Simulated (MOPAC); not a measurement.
Input file for MOPAC: PM3 on CH6Si (SMILES C[SiH3]).

```
PM3 1SCF PRECISE CHARGE=0 THREADS=1
CH6Si

C      1.47173169 1    -0.16812762 1     4.21384928 1
Si    -0.38943627 1    -0.04078312 1     4.01381468 1
H      1.74469980 1    -1.10595530 1     4.70115406 1
H      1.85152848 1     0.65169332 1     4.82634452 1
H      1.98027067 1    -0.13036736 1     3.24908060 1
H     -0.90862716 1    -1.15814060 1     3.18857514 1
H     -0.76302775 1     1.23498953 1     3.35668704 1
H     -1.05328924 1    -0.09351300 1     5.33912233 1
```

It printed:

```
*******************************************************************************
 **                                                                           **
 **                              MOPAC v23.2.5                                **
 **                                                                           **
 *******************************************************************************
 ** MOPAC's Digital Object Identifier: https://doi.org/10.5281/zenodo.6511958 **
 **                                                                           **
 ** Please cite the open-source release paper for use of this MOPAC version:  **
 ** J. E. Moussa and J. J. P. Stewart (2026)                                  **
 ** MOPAC: An open-source semiempirical molecular orbital program             **
 ** J. Open Source Softw., 11(119), 8025, https://doi.org/10.21105/joss.08025 **
 *******************************************************************************

                              PM3 CALCULATION RESULTS

 *******************************************************************************
 *  PM3        - The PM3 Hamiltonian to be used
 *
 *
 *
 *                 CHARGE ON SYSTEM = 0
 *
 *
 *
 *  PRECISE    - TIGHTER CRITERIA TO BE USED
 *  1SCF       - DO 1 SCF AND THEN STOP
 *  THREADS=1  - MULTI-THREADING NOT USED
 *  T=         - A TIME OF 172800.0 SECONDS REQUESTED
 *  DUMP=N     - RESTART FILE WRITTEN EVERY 7200.0 SECONDS REQUESTED
 *******************************************************************************
PM3 1SCF PRECISE CHARGE=0 THREADS=1
 CH6Si

   ATOM   CHEMICAL          X               Y               Z
  NUMBER   SYMBOL      (ANGSTROMS)     (ANGSTROMS)     (ANGSTROMS)

     1       C          1.47173169  *  -0.16812762  *   4.21384928  *
     2      Si         -0.38943627  *  -0.04078312  *   4.01381468  *
     3       H          1.74469980  *  -1.10595530  *   4.70115406  *
     4       H          1.85152848  *   0.65169332  *   4.82634452  *
     5       H          1.98027067  *  -0.13036736  *   3.24908060  *
     6       H         -0.90862716  *  -1.15814060  *   3.18857514  *
     7       H         -0.76302775  *   1.23498953  *   3.35668704  *
     8       H         -1.05328924  *  -0.09351300  *   5.33912233  *



          CARTESIAN COORDINATES

    NO.       ATOM           X           Y           Z

     1         C          1.4717     -0.1681      4.2138
     2        Si         -0.3894     -0.0408      4.0138
     3         H          1.7447     -1.1060      4.7012
     4         H          1.8515      0.6517      4.8263
     5         H          1.9803     -0.1304      3.2491
     6         H         -0.9086     -1.1581      3.1886
     7         H         -0.7630      1.2350      3.3567
     8         H         -1.0533     -0.0935      5.3391

  H: (PM3): J. J. P. STEWART, J. COMP. CHEM. 10, 209 (1989).
  C: (PM3): J. J. P. STEWART, J. COMP. CHEM. 10, 209 (1989).
 Si: (PM3): J. J. P. STEWART, J. COMP. CHEM. 10, 209 (1989).

           Empirical Formula: C H6 Si  =     8 atoms



      MOLECULAR POINT GROUP   :   C3v


      RHF CALCULATION, NO. OF DOUBLY OCCUPIED LEVELS = 7


 -------------------------------------------------------------------------------
 PM3 1SCF PRECISE CHARGE=0 THREADS=1
 CH6Si



     1SCF WAS SPECIFIED, SO BFGS WAS NOT USED
     SCF FIELD WAS ACHIEVED


                              PM3 CALCULATION
                                                       MOPAC v23.2.5 Linux




          FINAL HEAT OF FORMATION =         -4.11846 KCAL/MOL =     -17.23163 KJ/MOL


          COSMO AREA              =         95.91 SQUARE ANGSTROMS
          COSMO VOLUME            =         82.47 CUBIC ANGSTROMS

          IONIZATION POTENTIAL    =         11.120158 EV
          HOMO LUMO ENERGIES (EV) =        -11.120  0.704
          NO. OF FILLED LEVELS    =          7
          MOLECULAR WEIGHT        =         46.1439         POINT GROUP:  C3v

          MOLECULAR DIMENSIONS (Angstroms)

            Atom       Atom       Distance
            H     7    H     3     3.68460
            H     4    H     6     3.43761
            H     8    H     5     3.31493


          SCF CALCULATIONS        =          1





   ATOM   CHEMICAL          X               Y               Z
  NUMBER   SYMBOL      (ANGSTROMS)     (ANGSTROMS)     (ANGSTROMS)

     1       C          1.47173169  *  -0.16812762  *   4.21384928  *
     2      Si         -0.38943627  *  -0.04078312  *   4.01381468  *
     3       H          1.74469980  *  -1.10595530  *   4.70115406  *
     4       H          1.85152848  *   0.65169332  *   4.82634452  *
     5       H          1.98027067  *  -0.13036736  *   3.24908060  *
     6       H         -0.90862716  *  -1.15814060  *   3.18857514  *
     7       H         -0.76302775  *   1.23498953  *   3.35668704  *
     8       H         -1.05328924  *  -0.09351300  *   5.33912233  *

                             CARTESIAN COORDINATES

   1    C        1.471731690    -0.168127620     4.213849280
   2   Si       -0.389436270    -0.040783120     4.013814680
   3    H        1.744699800    -1.105955300     4.701154060
   4    H        1.851528480     0.651693320     4.826344520
   5    H        1.980270670    -0.130367360     3.249080600
   6    H       -0.908627160    -1.158140600     3.188575140
   7    H       -0.763027750     1.234989530     3.356687040
   8    H       -1.053289240    -0.093513000     5.339122330


           Empirical Formula: C H6 Si  =     8 atoms



      MOLECULAR POINT GROUP   :   C3v


                  EIGENVALUES
 -28.97701 -15.81931 -14.14495 -14.14445 -11.37248 -11.12151 -11.12016   0.70415
   1.70331   2.21350   2.21426   4.55880   4.62729   4.63063


              NET ATOMIC CHARGES AND DIPOLE CONTRIBUTIONS

  ATOM NO.   TYPE          CHARGE      No. of ELECS.   s-Pop       p-Pop
    1          C          -0.271934        4.2719     1.15023     3.12171
    2         Si           0.456491        3.5435     0.95363     2.58988
    3          H           0.054882        0.9451     0.94512
    4          H           0.054886        0.9451     0.94511
    5          H           0.055082        0.9449     0.94492
    6          H          -0.116354        1.1164     1.11635
    7          H          -0.116354        1.1164     1.11635
    8          H          -0.116699        1.1167     1.11670
 DIPOLE           X         Y         Z       TOTAL
 POINT-CHG.     0.220    -0.015     0.017     0.222
 HYBRID         0.197    -0.014     0.028     0.200
 SUM            0.418    -0.029     0.046     0.421


          ATOMIC ORBITAL ELECTRON POPULATIONS

     Atom    s        px        py        pz
    1  C   1.15023   1.05771   1.03178   1.03222
    2 Si   0.95363   0.83002   0.88010   0.87976
    3  H   0.94512
    4  H   0.94511
    5  H   0.94492
    6  H   1.11635
    7  H   1.11635
    8  H   1.11670

 **********************
 *                    *
 * JOB ENDED NORMALLY *
 *                    *
 **********************




 == MOPAC DONE ==
```

The run finished.

Cost: roughly 0.020 core-seconds.
